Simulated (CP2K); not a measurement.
**C3H6O (acetone) at r2SCAN/cc-pVDZ**

Aim: the energy change on altering one bond length of C3H6O (acetone) at r2SCAN/cc-pVDZ, from 2 runs. 

The calculation is run with CP2K 2026.2.

1 further run of the same task is left out (set aside as unsound or not needed).

**The experiment to reproduce.**

From NIST CCCBDB, for the gas: dipole moment 2.88 D.

The runs below are set against these values where they give the same quantity.

## Step 1: The molecule

C3H6O: 10 atoms, total charge 0, spin state singlet. As SMILES, `CC(C)=O`. The coordinates come from a PBE0-D4/def2-TZVP relaxation.

Bond lengths: C1–C2 1.506 Å, C2–C3 1.506 Å, C2–O4 1.206 Å, C1–H5 1.093 Å, C1–H6 1.094 Å, C1–H7 1.088 Å, C3–H8 1.094 Å, C3–H9 1.088 Å, C3–H10 1.093 Å. Some angles: C1–C2–C3 116.4°, C1–C2–O4 121.8°, C3–C2–O4 121.8°, C2–C1–H5 110.6°, C2–C1–H6 109.7°, C2–C1–H7 110.1°, C2–C3–H8 109.7°, C2–C3–H9 110.1°, C2–C3–H10 110.6°, H5–C1–H6 106.8°.

## Step 2: A single-point energy at r2SCAN/cc-pVDZ

Contents of molecule.xyz:

```xyz
10

C     -0.763500     0.843700    -0.605500
C      0.498000     0.046700    -0.400600
C      0.525100    -0.866200     0.797100
O      1.435000     0.134800    -1.154100
H     -1.637300     0.186500    -0.611300
H     -0.898500     1.540800     0.227000
H     -0.707800     1.399400    -1.539600
H     -0.233900    -1.646100     0.683600
H      1.506700    -1.325600     0.895800
H      0.276100    -0.314000     1.707400
```

Contents of qs.inp:

```
&GLOBAL
  PROJECT qs
  RUN_TYPE ENERGY
  PRINT_LEVEL MEDIUM
&END
&FORCE_EVAL
  METHOD QUICKSTEP
  &DFT
    BASIS_SET_FILE_NAME ./cc_pvdz.basis
    POTENTIAL_FILE_NAME POTENTIAL
    CHARGE 0
    MULTIPLICITY 1
    # Quickstep
    &QS
      METHOD GAPW
      EPS_DEFAULT 1.0E-10
    &END
    # plane-wave cutoff in Ry
    &MGRID
      CUTOFF 280
      REL_CUTOFF 50
      NGRIDS 4
    &END
    # isolated system
    &POISSON
      PERIODIC NONE
      POISSON_SOLVER MULTIPOLE
    &END
    &SCF
      SCF_GUESS ATOMIC
      EPS_SCF 1.0E-07
      MAX_SCF 100
      ADDED_MOS 10
      &DIAGONALIZATION
        ALGORITHM STANDARD
      &END
      &MIXING
        METHOD PULAY_MIXING
        ALPHA 0.4
        NBUFFER 8
      &END
    &END
    &XC
      &XC_FUNCTIONAL
        &MGGA_X_R2SCAN
        &END
        &MGGA_C_R2SCAN
        &END
      &END
    &END
    # extra output
    &PRINT
      &MOMENTS
        PERIODIC F
        REFERENCE COM
        MAX_MOMENT 1
      &END
      &MO ON
        ENERGIES T
        OCCUPATION_NUMBERS T
        NDIGITS 6
        &EACH
          QS_SCF 0
        &END
        ADD_LAST NUMERIC
      &END
      &LOWDIN ON
      &END
      &HIRSHFELD OFF
      &END
    &END
  &END
  &SUBSYS
    &CELL
      ABC [angstrom] 10.1 10.2 10.2
      PERIODIC NONE
    &END
    &TOPOLOGY
      COORD_FILE_NAME molecule.xyz
      COORD_FILE_FORMAT XYZ
      &CENTER_COORDINATES
      &END
    &END
    &KIND C
      BASIS_SET cc-pVDZ
      POTENTIAL ALL
      LEBEDEV_GRID 194
      RADIAL_GRID 100
    &END
    &KIND O
      BASIS_SET cc-pVDZ
      POTENTIAL ALL
      LEBEDEV_GRID 194
      RADIAL_GRID 100
    &END
    &KIND H
      BASIS_SET cc-pVDZ
      POTENTIAL ALL
      LEBEDEV_GRID 194
      RADIAL_GRID 100
    &END
  &END
&END
```

Command:

```
OMP_NUM_THREADS=1 cp2k.psmp -i qs.inp -o qs.out
```

Standard output:

```text
CP2K| version string:                                       CP2K version 2026.2
[...]
 GLOBAL| Method name                                                        CP2K
[...]
 GLOBAL| Run type                                                         ENERGY
[...]
 DFT| Spin restricted Kohn-Sham (RKS) calculation                            RKS
 DFT| Multiplicity                                                             1
[...]
 DFT| Charge                                                                   0
[...]
 FUNCTIONAL| MGGA_X_R2SCAN:
[...]
 FUNCTIONAL| MGGA_C_R2SCAN:
[...]
 QS| Method:                                                                GAPW
[...]
 QS| Density cutoff [a.u.]:                                                140.0
[...]
 QS| Relative density cutoff [a.u.]:                                        25.0
[...]
                             - Atoms:                                         10
[...]
                             - Spherical basis functions:                     86
[...]
 Number of electrons:                                                         32
[...]
     1 NoMix/Diag. 0.40E+00    1.6     0.88834141      -193.6217118499 -1.94E+02
[...]
    22 Pulay/Diag. 0.40E+00    1.9     0.00000009      -193.0515769042 -2.14E-07
  *** SCF run converged in    22 steps ***
[...]
  Overlap energy of the core charge distribution:               0.00000733618594
  Self energy of the core charge distribution:               -168.71120383823850
  Core Hamiltonian energy:                                    -25.38981891428388
  Hartree energy:                                              60.00102161259681
  Exchange-correlation energy:                                -11.27567089710942
[...]
                     Mulliken Population Analysis
 #  Atom  Element  Kind  Atomic population                           Net charge
       1     C        1          6.046699                             -0.046699
       2     C        1          6.019694                             -0.019694
       3     C        1          6.046408                             -0.046408
       4     O        2          8.212061                             -0.212061
       5     H        3          0.948093                              0.051907
       6     H        3          0.941130                              0.058870
       7     H        3          0.948247                              0.051753
       8     H        3          0.941110                              0.058890
       9     H        3          0.948319                              0.051681
      10     H        3          0.948241                              0.051759
 # Total charge                             32.000000                 -0.000000
[...]
  Dipole moment [Debye]
    X= -0.2139559E+01 Y= -0.2002824E+00 Z=  0.1720992E+01  Total=      2.7531146
 ENERGY| Total FORCE_EVAL ( QS ) energy [hartree]           -193.051576904232746
[...]
```

Run time: 41 s. Hardware: 1 thread of Arm Neoverse V1, shared host; peak memory 0.99 GiB.

## Step 3: The distorted shape at the same level

Contents of job.inp:

```
&GLOBAL
  PROJECT job
  RUN_TYPE ENERGY
  PRINT_LEVEL MEDIUM
&END GLOBAL
&FORCE_EVAL
  METHOD QS
  &DFT
    BASIS_SET_FILE_NAME ./cc_pvdz.basis
    POTENTIAL_FILE_NAME POTENTIAL
    CHARGE 0
    MULTIPLICITY 1
    ! Quickstep
    &QS
      METHOD GAPW
      EPS_DEFAULT 1.0E-10
    &END QS
    &MGRID
      CUTOFF 280
      REL_CUTOFF 50
      NGRIDS 4
    &END MGRID
    ! cluster boundary conditions
    &POISSON
      PERIODIC NONE
      POISSON_SOLVER MULTIPOLE
    &END POISSON
    &SCF
      SCF_GUESS ATOMIC
      EPS_SCF 1.0E-06
      MAX_SCF 40
      &OT ON
        MINIMIZER CG
        PRECONDITIONER FULL_ALL
      &END OT
      &OUTER_SCF
        EPS_SCF 1.0E-06
        MAX_SCF 10
      &END OUTER_SCF
    &END SCF
    ! functional
    &XC
      &XC_FUNCTIONAL
        &MGGA_X_R2SCAN
        &END MGGA_X_R2SCAN
        &MGGA_C_R2SCAN
        &END MGGA_C_R2SCAN
      &END XC_FUNCTIONAL
    &END XC
    ! extra output
    &PRINT
      &MOMENTS
        PERIODIC F
        REFERENCE COM
        MAX_MOMENT 1
      &END MOMENTS
      &MO_CUBES
        NLUMO 1
        NHOMO -1
        WRITE_CUBE F
      &END MO_CUBES
      &LOWDIN ON
      &END LOWDIN
      &HIRSHFELD OFF
      &END HIRSHFELD
    &END PRINT
  &END DFT
  ! structure
  &SUBSYS
    &CELL
      ABC [angstrom] 10.5 10.4 10.3
      PERIODIC NONE
    &END CELL
    &COORD
      C     -1.141923     1.082783    -0.666966
      C      0.498000     0.046700    -0.400600
      C      0.525100    -0.866200     0.797100
      O      1.435000     0.134800    -1.154100
      H     -2.015723     0.425583    -0.672766
      H     -1.276923     1.779883     0.165534
      H     -1.086223     1.638483    -1.601066
      H     -0.233900    -1.646100     0.683600
      H      1.506700    -1.325600     0.895800
      H      0.276100    -0.314000     1.707400
    &END COORD
    &TOPOLOGY
      &CENTER_COORDINATES
      &END CENTER_COORDINATES
    &END TOPOLOGY
    &KIND C
      BASIS_SET cc-pVDZ
      POTENTIAL ALL
      LEBEDEV_GRID 194
      RADIAL_GRID 100
    &END KIND
    &KIND O
      BASIS_SET cc-pVDZ
      POTENTIAL ALL
      LEBEDEV_GRID 194
      RADIAL_GRID 100
    &END KIND
    &KIND H
      BASIS_SET cc-pVDZ
      POTENTIAL ALL
      LEBEDEV_GRID 194
      RADIAL_GRID 100
    &END KIND
  &END SUBSYS
&END FORCE_EVAL
```

Command:

```
OMP_NUM_THREADS=1 cp2k.psmp -i job.inp > job.out 2>&1
```

Standard output:

```text
CP2K| version string:                                       CP2K version 2026.2
[...]
 GLOBAL| Method name                                                        CP2K
[...]
 GLOBAL| Run type                                                         ENERGY
[...]
 DFT| Spin restricted Kohn-Sham (RKS) calculation                            RKS
 DFT| Multiplicity                                                             1
[...]
 DFT| Charge                                                                   0
[...]
 FUNCTIONAL| MGGA_X_R2SCAN:
[...]
 FUNCTIONAL| MGGA_C_R2SCAN:
[...]
 QS| Method:                                                                GAPW
[...]
 QS| Density cutoff [a.u.]:                                                140.0
[...]
 QS| Relative density cutoff [a.u.]:                                        25.0
[...]
                             - Atoms:                                         10
[...]
                             - Spherical basis functions:                     86
[...]
 Number of electrons:                                                         32
[...]
     1 OT CG       0.15E+00    1.6     0.53515861      -178.1066652040 -1.78E+02
[...]
     5 OT CG       0.78E-01    1.6     0.00000066      -193.0076472478 -6.33E-11
  *** SCF run converged in     5 steps ***
[...]
  Overlap energy of the core charge distribution:               0.00000723568742
  Self energy of the core charge distribution:               -168.71120383823850
  Core Hamiltonian energy:                                    -25.78170652224770
  Hartree energy:                                              60.36033511171733
  Exchange-correlation energy:                                -11.13933962712621
[...]
                     Mulliken Population Analysis
 #  Atom  Element  Kind  Atomic population                           Net charge
       1     C        1          6.197658                             -0.197658
       2     C        1          5.965841                              0.034159
       3     C        1          6.020523                             -0.020523
       4     O        2          8.175491                             -0.175491
       5     H        3          0.948691                              0.051309
       6     H        3          0.945810                              0.054190
       7     H        3          0.938440                              0.061560
       8     H        3          0.930338                              0.069662
       9     H        3          0.941610                              0.058390
      10     H        3          0.935598                              0.064402
 # Total charge                             32.000000                  0.000000
[...]
  Dipole moment [Debye]
    X= -0.1412330E+01 Y= -0.6983680E+00 Z=  0.1869968E+01  Total=      2.4452351
[...]
 HOMO - LUMO gap [eV] :    4.530383
 ENERGY| Total FORCE_EVAL ( QS ) energy [hartree]           -193.007647247777527
[...]
```

Run time: 2 min. Hardware: 1 thread of Arm Neoverse V1, shared host; peak memory 0.64 GiB.

## Step 4: Summary of results

At r2SCAN/cc-pVDZ:

| quantity | value |
| --- | --- |
| first shape: total energy | -193.05158 Eh |
| first shape: dipole moment | 2.75 D |
| first shape: HOMO energy | -5.63 eV |
| first shape: LUMO energy | -0.98 eV |
| first shape: HOMO–LUMO gap | 4.65 eV |
| distorted shape: total energy | -193.00765 Eh |
| distorted shape: dipole moment | 2.45 D |
| distorted shape: HOMO energy | -5.79 eV |
| distorted shape: LUMO energy | -1.26 eV |
| distorted shape: HOMO–LUMO gap | 4.53 eV |
| energy change with the C1–C2 bond stretched from 1.506 to 1.958 Å | 1.195 eV |

What this shows: With the C1–C2 bond stretched from 1.506 to 1.958 Å the energy rises by 1.20 eV (28 kcal/mol). The first shape isn't relaxed at this level, so the change isn't measured from a minimum. The measured dipole moment is 2.88 D (NIST CCCBDB); the computed value is 0.13 D (4 %) too low.
